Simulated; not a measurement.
TiAl (L1₀ or tetragonal B2): measured values beside static-lattice DFT from the program (plane waves, PAW), each functional on its own relaxed cell.

Basis and source of the measured values:
- c, ΔH_f: temperature not stated; as given in Rajendra R. Zope, Y. Mishin, Physical review. B, Condensed matter (2003), arXiv:cond-mat/0306298

| quantity | measured | PBE |
|---|---|---|
| c (Å) | 4.077 | [?] |
| ΔH_f (eV/atom) | -0.38 | [?] |

**Question.** What belongs in the gaps?

**Answer.** 
- c (Å), PBE: 4.077
- ΔH_f (eV/atom), PBE: -0.40

Where the basis is not the static lattice, differences also hold thermal and zero-point effects, which the calculations leave out.

The cell was relaxed under the symmetry of its start. Rows with no word on spin ran without spin polarisation.

Potentials: the later of the program's two PAW sets.

The program is a plane-wave DFT code.

Formation energies count from the lowest solids of the elements computed at the same level, not from gases.
